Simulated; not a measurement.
# BHS+ (doublet): wave-function methods side by side, def2-QZVPP

How much of the correlation energy of BHS+ (doublet) does each wave-function method recover here?

The runs use an electronic-structure code, Gaussian basis; def2-QZVPP, core rule «outside noble gas», up to 6 orbitals frozen.

Plan: UHF; ROHF; CCSD(T) on UHF.

2 further runs of the same task are left out: 2 set aside as unsound or not needed.

### Step 1. The system

The geometry is a PBE0/def2-TZVP stationary point (not a proven minimum) of the parent state, kept for this charge and spin.

3 atoms, charge 1, spin multiplicity 2.

Atoms are counted from 1 here; the program's logs count them from 0.

Bond lengths: B1–S2 1.710 Å, S2–H3 1.369 Å. Angles: B1–S2–H3 103.8°.

In the tables R marks a restricted open-shell determinant and U an unrestricted one; energies count from the table's Hartree-Fock row.

### Step 2. UHF

Contents of in.yaml:

```yaml
crystal:
  periodic: [false, false, false]
  atoms:
    - {symbol: B, position_ang: [0.000000, 0.089300, 1.293314]}
    - {symbol: S, position_ang: [0.000000, -0.068618, -0.409085]}
    - {symbol: H, position_ang: [0.000000, 1.225097, -0.857906]}
basis:
  gaussian: {orbitals: "def2-QZVPP.json"}
total_charge: 1
magnetization: {spin_polarized: true, initial_magnetization: 1}
hamiltonian: {xc: hf}
output: {orbitals: {seedname: orbitals}}
```

Started as:

```sh
$ dft run in.yaml --threads 1 --pin off --events-out ev --progress --plain --max-ram 2393MiB
```

The program printed:

```text
Functional definition: HF
  name "HF"
  cite "Fock, Z. Phys. 61, 126 (1930) doi:10.1007/BF01340294"
  parent pbe
  exchange = exact_x
  correlation = 0
732 factors; their error is unknown
mean field evaluation 1: about -11492.8015 eV, gradient 1.7e1 eV
mean field evaluation 2: about -11494.6483 eV, gradient 9.0e0 eV
mean field evaluation 4: about -11495.2458 eV, gradient 1.2e0 eV
mean field evaluation 8: about -11495.2927 eV, gradient 2.3e-1 eV
mean field evaluation 16: about -11495.3543 eV, gradient 1.2e-5 eV
mean field -11495.35431898 eV, -422.4464793916 hartree, gradient 1.2e-5 eV, S^2 0.780983; 0 other end points of the search recorded, 0 dependent functions left out
reference -11495.35431898 eV, -422.4464793916 hartree; 11, 10 occupied and 146, 147 virtual orbitals, 732 factors
Total energy: -11495.35431898 eV, -422.4464793916 hartree
```

Run time: 2 s. Hardware: 1 thread of Arm Neoverse V2, shared host.

From the report: ⟨S²⟩ of the determinant 0.781 (pure doublet: 0.75).

### Step 3. ROHF

in.yaml: that of step 2 with these lines changed.

```diff
@@ -9,3 +9,3 @@
 total_charge: 1
-magnetization: {spin_polarized: true, initial_magnetization: 1}
+magnetization: {spin_polarized: false, initial_magnetization: 1}
 hamiltonian: {xc: hf}
```

The command is unchanged.

The program printed:

```text
Functional definition: HF
  name "HF"
  cite "Fock, Z. Phys. 61, 126 (1930) doi:10.1007/BF01340294"
  parent pbe
  exchange = exact_x
  correlation = 0
732 factors; their error is unknown
mean field evaluation 1: about -11492.8675 eV, gradient 2.2e1 eV
mean field evaluation 2: about -11494.4621 eV, gradient 1.3e1 eV
mean field evaluation 4: about -11495.2256 eV, gradient 1.2e0 eV
mean field evaluation 8: about -11495.2420 eV, gradient 7.7e-2 eV
mean field evaluation 16: about -11492.2813 eV, gradient 9.4e0 eV
mean field -11495.29800850 eV, -422.4444100195 hartree, gradient 1.3e-5 eV, S^2 0.750000; 0 other end points of the search recorded, 0 dependent functions left out
reference -11495.29800850 eV, -422.4444100195 hartree; 11, 10 occupied and 146, 147 virtual orbitals, 732 factors
Total energy: -11495.29800850 eV, -422.4444100195 hartree
```

It took 1.5 s on 1 thread of Arm Neoverse V2, shared host.

### Step 4. CCSD(T) on UHF

in.yaml: that of step 3 with these lines changed.

```diff
@@ -9,4 +9,3 @@
 total_charge: 1
-magnetization: {spin_polarized: false, initial_magnetization: 1}
-hamiltonian: {xc: hf}
-output: {orbitals: {seedname: orbitals}}
+magnetization: {spin_polarized: true, initial_magnetization: 1}
+correlation: {method: ccsd_t, electrons: outside_noble_gas}
```

Started as:

```sh
$ dft run in.yaml --threads 4 --pin off --events-out ev --progress --plain --max-ram 9574MiB
```

The program printed, cut to the lines that bear on the results:

```text
Functional definition: HF
  name "HF"
  cite "Fock, Z. Phys. 61, 126 (1930) doi:10.1007/BF01340294"
  parent pbe
[...]
943 factors; integrals over basis functions are off by at most 1.1e-3 eV
[...]
mean field -11495.35443031 eV, -422.4464834829 hartree, gradient 6.1e-6 eV, S^2 0.780983; 6 other end points of the search recorded, 0 dependent functions left out
determinant -11495.35443031 eV, -422.4464834829 hartree, with singles and doubles -11502.47291256 eV, -422.7080828805 hartree
determinant -11493.04022681 eV, -422.3614380729 hartree, with singles and doubles -11499.68002898 eV, -422.6054463018 hartree
determinant -11492.88677603 eV, -422.3557988607 hartree, with singles and doubles -11498.94041427 eV, -422.5782659627 hartree
determinant -11492.62314184 eV, -422.3461104829 hartree, with singles and doubles -11499.89542596 eV, -422.6133619951 hartree
determinant -11491.86209075 eV, -422.3181423712 hartree, with singles and doubles -11499.03393589 eV, -422.5817028190 hartree
6 core orbitals not correlated: weight in the atoms' cores, before any rotation towards them, 1.000 or more for the frozen orbitals, at most 0.000 for the correlated occupied ones
reference -11495.35443031 eV, -422.4464834829 hartree; 5, 4 occupied and 146, 147 virtual orbitals, 943 factors
second order -6.34549391 eV of doubles, -0.00000000 eV of singles
cycle   1  -6.94799040 eV  change   -5.2e-1 eV  update   2.2e-2
[...]
cycle  11  -6.97997480 eV  change   -8.5e-6 eV  update   6.8e-6
perturbative correction -0.39695988 eV, -0.0145880065 hartree
Total energy: -11502.73136499 eV, -422.7175808320 hartree
```

Wall time 15 s (4 threads of Arm Neoverse V2, shared host); peak memory 1.6 GiB.

From the report: ⟨S²⟩ of the determinant 0.781 (pure doublet: 0.75); correlation -7.3769 eV; T1 0.026; largest double amplitude 0.08.

### Step 5. The ladder

No level here is safe as a reference; UCCSD(T) serves as a yardstick only. Rows without a time come out of other runs: HF, MP2 and CCSD of CCSD(T), CCSDT of CCSDT(Q).

Differences are taken before rounding.

```
  method  energy from the lowest ROHF (meV)  from UCCSD(T) (meV)  time
     ROHF                               0.0              +7433.4      
     UHF                             -56.4              +7376.9      
    UMP2                           -6401.9              +1031.4      
   UCCSD                           -7036.4               +397.0      
UCCSD(T)                           -7433.4                    0  15 s
```

### Step 6. Summary of results

| quantity | value |
| --- | --- |
| UCCSD(T) from the ROHF energy | -7.4334 eV |
| UMP2 from UCCSD(T) | +1031.4 meV |
